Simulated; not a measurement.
# AlO (doublet): one geometry, many settings at distance Al1–O2 = 2.565 Å

Aim: run AlO (doublet) at one geometry under a spread of methods and options, and see what each costs and gives.

Program: an electronic-structure code, Gaussian basis. Level of theory: the settings change from run to run. These are calculated values, not measurements.

33 further runs of the same task are left out: 13 for a known fault of the program, 15 that didn't finish, 5 set aside as unsound or not needed.

### Step 1. The system

The geometry derives from a PBE0/def2-TZVP stationary point (not a proven minimum). One bond is set to the value named and the two fragments are kept rigid.

2 atoms, charge 0, spin multiplicity 2.

Atoms are counted from 1 here; the program's logs count them from 0.

No contacts short enough for the rule that draws bonds.

### Step 2. MRCISD+Q(3,2)/6-31G

File in.yaml:

```yaml
crystal:
  periodic: [false, false, false]
  atoms:
    - {symbol: Al, position_ang: [0.000000, 0.000000, 0.000000]}
    - {symbol: O, position_ang: [0.000000, 0.000000, 2.565000]}
basis:
  gaussian: {orbitals: 6-31G}
magnetization: {spin_polarized: false, initial_magnetization: 1}
correlation: {method: fic_mrcisd_q, electrons: valence, active_space: {window: {electrons: 3, orbitals: 2}}}
```

Run with:

```bash
$ dft run in.yaml --threads 1 --pin off --events-out ev --progress --plain --max-ram 2393MiB
```

The log of the run, cut to the lines that bear on the results:

```text
Functional definition: HF
  name "HF"
  cite "Fock, Z. Phys. 61, 126 (1930) doi:10.1007/BF01340294"
  parent pbe
[...]
213 factors; integrals over basis functions are off by at most 2.2e-4 eV
[...]
mean field -8616.30088371 eV, -316.6432171379 hartree, gradient 7.8e-7 eV, S^2 0.750000; 16 other end points of the search recorded, 0 dependent functions left out
reference -8616.30088371 eV, -316.6432171379 hartree; 11, 10 occupied and 11, 12 virtual orbitals, 213 factors
state -8616.30088371 eV, -316.6432171379 hartree
contracted CI cycle   1: correlation 0.00000000 eV, 0.0000000000 hartree, residual 1.59e1 eV
contracted CI cycle   2: correlation -3.38232328 eV, -0.1242980881 hartree, residual 2.94e0 eV
contracted CI cycle   3: correlation -3.61334372 eV, -0.1327879325 hartree, residual 1.58e0 eV
contracted CI cycle   4: correlation -3.67228489 eV, -0.1349539806 hartree, residual 5.58e-1 eV
contracted CI cycle   5: correlation -3.68222506 eV, -0.1353192752 hartree, residual 2.65e-1 eV
contracted CI cycle   6: correlation -3.68422525 eV, -0.1353927808 hartree, residual 9.61e-2 eV
contracted CI cycle   7: correlation -3.68446403 eV, -0.1354015556 hartree, residual 3.11e-2 eV
contracted CI cycle   8: correlation -3.68449134 eV, -0.1354025592 hartree, residual 1.31e-2 eV
contracted CI cycle   9: correlation -3.68449662 eV, -0.1354027535 hartree, residual 5.06e-3 eV
contracted CI cycle  10: correlation -3.68449732 eV, -0.1354027790 hartree, residual 2.13e-3 eV
contracted CI cycle  11: correlation -3.68449748 eV, -0.1354027849 hartree, residual 1.05e-3 eV
contracted CI cycle  12: correlation -3.68449752 eV, -0.1354027864 hartree, residual 5.39e-4 eV
contracted CI cycle  13: correlation -3.68449753 eV, -0.1354027866 hartree, residual 2.28e-4 eV
state -8616.30088371 eV, -316.6432171379 hartree; corrected -8620.38590388 eV, -316.7933388602 hartree
WARN: 1 active orbitals are nearly empty or full. The corrections depend on them more than the energy does, and are more stable in an active space without them
Total energy: -8620.38590388 eV, -316.7933388602 hartree
```

Run time: 0.81 s. Hardware: 1 thread of Arm Neoverse V1, shared host.

From the report: 1 determinant; active occupations 2.00, 1.00. The report marks this result as in doubt.

### Step 3. NEVPT4(SD)(1,7)/6-31G

File in.yaml:

```yaml
crystal:
  periodic: [false, false, false]
  atoms:
    - {symbol: Al, position_ang: [0.000000, 0.000000, 0.000000]}
    - {symbol: O, position_ang: [0.000000, 0.000000, 2.565000]}
basis:
  gaussian: {orbitals: 6-31G}
magnetization: {spin_polarized: false, initial_magnetization: 1}
correlation: {method: fic_nevpt4_sd, electrons: all, active_space: {window: {electrons: 1, orbitals: 7}, states: [{multiplicity: 2, weights: [1, 1, 1, 0.5]}]}}
accuracy: high
scf: {lower_state_search: off}
```

Same command.

The log of the run, cut to the lines that bear on the results:

```text
Functional definition: HF
  name "HF"
  cite "Fock, Z. Phys. 61, 126 (1930) doi:10.1007/BF01340294"
  parent pbe
[...]
393 factors; integrals over basis functions are off by at most 3.1e-9 eV
[...]
mean field -8615.45720703 eV, -316.6122125918 hartree, gradient 2.7e-8 eV, S^2 0.750000; 0 other end points of the search recorded, 0 dependent functions left out
reference -8615.45720703 eV, -316.6122125918 hartree; 11, 10 occupied and 11, 12 virtual orbitals, 393 factors
state -8614.46828198 eV, -316.5758702664 hartree
state -8612.39781583 eV, -316.4997820388 hartree
state -8612.37156910 eV, -316.4988174894 hartree
state -8610.45291280 eV, -316.4283081706 hartree
state -8614.46828198 eV, -316.5758702664 hartree; corrected -8619.34396437 eV, -316.7550482893 hartree
state -8612.39781583 eV, -316.4997820388 hartree; corrected -8615.82362210 eV, -316.6256780970 hartree
state -8612.37156910 eV, -316.4988174894 hartree; corrected -8615.82298417 eV, -316.6256546538 hartree
state -8610.45291280 eV, -316.4283081706 hartree; corrected -8615.31062971 eV, -316.6068259747 hartree
WARN: 3 active orbitals are nearly empty or full. The corrections depend on them more than the energy does, and are more stable in an active space without them
Total energy: -8616.75596728 eV, -316.6599411507 hartree
Checks for a lower state left out: stability, starts, cluster_reference, orbital_swaps, neighbouring_geometries, increment
```

Wall time 1.5 s (1 thread of Arm Neoverse V1, shared host).

From the report: 7 determinants; active occupations (of the averaged states) 0.29, 0.29, 0.29, 0.14, 0.00, 0.00, 0.00. The report marks this result as in doubt.

### Step 4. NEVPT2(11,7)/6-31G*

File in.yaml:

```yaml
crystal:
  periodic: [false, false, false]
  atoms:
    - {symbol: Al, position_ang: [0.000000, 0.000000, 0.000000]}
    - {symbol: O, position_ang: [0.000000, 0.000000, 2.565000]}
basis:
  gaussian: {orbitals: "6-31G*"}
magnetization: {spin_polarized: false, initial_magnetization: 1}
correlation: {method: sc_nevpt2, electrons: all, active_space: {window: {electrons: 11, orbitals: 7}}}
output: {forces: true}
```

The command is unchanged.

The log of the run, cut to the lines that bear on the results:

```text
Functional definition: HF
  name "HF"
  cite "Fock, Z. Phys. 61, 126 (1930) doi:10.1007/BF01340294"
  parent pbe
[...]
290 factors; integrals over basis functions are off by at most 4.9e-4 eV
[...]
mean field -8616.52724733 eV, -316.6515358475 hartree, gradient 2.3e-6 eV, S^2 0.750000; 17 other end points of the search recorded, 0 dependent functions left out
reference -8616.52724733 eV, -316.6515358475 hartree; 11, 10 occupied and 23, 24 virtual orbitals, 290 factors
state -8617.38515518 eV, -316.6830633795 hartree
state -8617.38515518 eV, -316.6830633795 hartree; corrected -8621.57823314 eV, -316.8371561524 hartree
state -8616.95834502 eV, -316.6673783952 hartree
state -8616.95834502 eV, -316.6673783952 hartree; corrected -8621.29464997 eV, -316.8267346630 hartree
state -8617.38515518 eV, -316.6830633795 hartree; corrected -8621.57823314 eV, -316.8371561524 hartree
WARN: 1 active orbitals are nearly empty or full. The corrections depend on them more than the energy does, and are more stable in an active space without them
[...]
Total energy: -8621.57823314 eV, -316.8371561524 hartree
Atom 0 at     0.000000     0.000000     0.000000 Å, force    -0.000000     0.000000     3.058685 eV/Å
Atom 1 at     0.000000     0.000000     2.565000 Å, force    -0.000000    -0.000000    -3.058685 eV/Å
Dipole moment:     0.000000    -0.000000    -0.980565 e Å
```

Run time: 3.5 s. Hardware: 1 thread of Arm Neoverse V1, shared host.

From the report: 36 determinants; active occupations 2.00, 2.00, 2.00, 2.00, 1.91, 1.00, 0.09. The report marks this result as in doubt.

### Step 5. MRCISD+Q(7,5)/6-31G

File in.yaml:

```yaml
crystal:
  periodic: [false, false, false]
  atoms:
    - {symbol: Al, position_ang: [0.000000, 0.000000, 0.000000]}
    - {symbol: O, position_ang: [0.000000, 0.000000, 2.565000]}
basis:
  gaussian: {orbitals: 6-31G}
magnetization: {spin_polarized: false, initial_magnetization: 1}
correlation: {method: fic_mrcisd_q, electrons: all, active_space: {window: {electrons: 7, orbitals: 5}, states: [{multiplicity: 2, weights: [0.5, 1]}, {multiplicity: 4, weights: [1]}]}}
scf: {lower_state_search: full}
```

Same command.

The log of the run, cut to the lines that bear on the results:

```text
Functional definition: HF
  name "HF"
  cite "Fock, Z. Phys. 61, 126 (1930) doi:10.1007/BF01340294"
  parent pbe
[...]
378 factors; integrals over basis functions are off by at most 3.8e-8 eV
[...]
mean field -8616.30092456 eV, -316.6432186390 hartree, gradient 8.5e-7 eV, S^2 0.750000; 21 other end points of the search recorded, 0 dependent functions left out
reference -8616.30092456 eV, -316.6432186390 hartree; 11, 10 occupied and 11, 12 virtual orbitals, 378 factors
state -8616.92714425 eV, -316.6662317883 hartree
state -8616.89913995 eV, -316.6652026492 hartree
contracted CI cycle   1: correlation 0.00000000 eV, 0.0000000000 hartree, residual 1.56e1 eV
contracted CI cycle   2: correlation -2.76830834 eV, -0.1017334549 hartree, residual 3.55e0 eV
contracted CI cycle   3: correlation -3.04304279 eV, -0.1118297599 hartree, residual 1.27e0 eV
contracted CI cycle   4: correlation -3.07353915 eV, -0.1129504806 hartree, residual 4.39e-1 eV
[...]
contracted CI cycle   6: correlation -3.78705367 eV, -0.1391716554 hartree, residual 5.19e-2 eV
contracted CI cycle   7: correlation -3.78711086 eV, -0.1391737572 hartree, residual 2.03e-2 eV
contracted CI cycle   8: correlation -3.78711942 eV, -0.1391740717 hartree, residual 7.20e-3 eV
contracted CI cycle   9: correlation -3.78712038 eV, -0.1391741070 hartree, residual 2.46e-3 eV
contracted CI cycle  10: correlation -3.78712049 eV, -0.1391741108 hartree, residual 7.80e-4 eV
state -8614.28374424 eV, -316.5690886295 hartree; corrected -8618.47128825 eV, -316.7229780336 hartree
state -8616.46772127 eV, -316.6493483052 hartree; corrected -8620.47403173 eV, -316.7965774989 hartree
state -8616.45190515 eV, -316.6487670733 hartree; corrected -8620.58023269 eV, -316.8004803121 hartree
state -8614.28374424 eV, -316.5690886295 hartree; corrected -8618.47128825 eV, -316.7229780336 hartree
WARN: the results are in doubt because another end's mean lies 0.463 eV lower, and its corrected mean 0.436 eV higher
Total energy: -8619.71541472 eV, -316.7686988380 hartree
In doubt: another end's mean lies 0.463 eV lower, and its corrected mean 0.436 eV higher
```

Wall time 5.5 s (1 thread of Arm Neoverse V1, shared host).

From the report: 24 determinants; active occupations (of the averaged states) 1.99, 1.80, 1.58, 1.20, 0.43. Mind the lines of doubt at the end of the log.

### Step 6. All runs side by side

 † marks a result that the program doubts.

```tsv
level	correlated	functions	energy (eV)	time
MRCISD+Q(3,2)/6-31G †	valence	22	-8620.3859	0.81 s
NEVPT4(SD)(1,7)/6-31G (mean of several states) †	all	22	-8616.7560	1.5 s
NEVPT2(11,7)/6-31G* †	all	34	-8621.5782	3.5 s
MRCISD+Q(7,5)/6-31G (mean of several states) †	all	22	-8619.7154	5.5 s
```

### Step 7. Results

| quantity | value |
| --- | --- |
| runs | 4 |
| quickest | MRCISD+Q(3,2)/6-31G †, 0.81 s |
| slowest | MRCISD+Q(7,5)/6-31G (mean of several states) †, 5.5 s |

What this shows: Total energies in different bases, with other cores or another treatment of relativity can't be set against each other. MRCISD+Q(7,5)/6-31G (mean of several states) † took 7 times as long as MRCISD+Q(3,2)/6-31G †; the jobs differ in more than the method.
